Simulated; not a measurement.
For rock-salt YN, PBE (PAW) gives:

```
Property                         Value
-----------------------------  -------
lattice constant a             4.906 Å
bulk modulus B0                159 GPa
band gap at the measured cell  0.18 eV
```

**Question.** What does Hartree–Fock (plane waves, PAW) give for the same quantities?

**Answer.** 
- lattice constant a: 4.961 Å (goes up by 1.1 %)
- bulk modulus: 171 GPa (rises by 7.5 %)
- band gap at the measured cell: 7.73 eV (goes up by 7.55 eV)

For comparison: lattice constant a 4.877 Å (measured, temperature not stated, no zero-point or thermal correction; as tabulated in Soto et al. (2007), arXiv:cond-mat/0703568).

Changes are worked out from the printed values.

Unless a cell is named, each level is at its own relaxed cell (PBE 14.76, Hartree–Fock 15.27 Å³/atom).

Spin–orbit coupling is included only where a level's name says +SOC; with heavier elements it mostly lowers gaps and can invert bands. Density-functional gaps are differences of (generalised) Kohn–Sham levels.

The program's density-functional and Hartree–Fock values are scalar-relativistic unless marked +SOC, with PAW data made under PBE.
